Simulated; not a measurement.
# N³⁺ in [He] 2s2: an all-electron calculation

Aim: the levels, the sizes of the orbitals and the parts of the energy of the nitrogen ion N3+.

Method: Dirac Kohn-Sham, BLYP, spin-unpolarised, spherical densities, finite nucleus. Code: a radial shooting solver on a logarithmic mesh, Libxc functionals.

### Step 1. What is computed

| Item | Value |
| --- | --- |
| element | nitrogen (Z = 7) |
| charge | +3 |
| electrons | 4 |
| configuration | [He] 2s2 |
| nuclear rms radius | 2.5582 fm |

The outer shells:

N³⁺
```
[He] core
2s [↑↓]
```

### Step 2. The calculation

Input:

```text
Z 7
configuration [He] 2s2 2p0 3s0 3d0
relativity Dirac
functional b88,lyp
spin unpolarised
j_filling energy
nucleus finite rms 2.5582 fm
c 137.035999084
```

Q: Predict the outcome of this run.

**Answer**, as computed:

```
                        quantity                   value
                    total energy       -51.22533 hartree
exchange-correlation share of it                 10.24 %
                            −T/E                  0.9994
          highest occupied level       2s1/2, -68.070 eV
    most extended occupied level  2s1/2, <r> = 1.11 bohr
 radius at density 0.001 e/bohr³               2.42 bohr
    maxima of the radial density                       2
         ionisation energy, NIST        77.474 (exp.) eV
```

The radial density shows 2 maxima for 2 occupied principal shells. Minus the highest eigenvalue, 68.070 eV, is 88 % of the tabulated ionisation energy (77.474 eV); the potential of a semilocal functional falls off too fast, so its top eigenvalue is too shallow. 

**Sources of the measured values.**

NIST reports: ionisation energy of N³⁺ 77.4735 eV.

The run behind this took 0.04 s of wall time on one thread (processor not recorded).
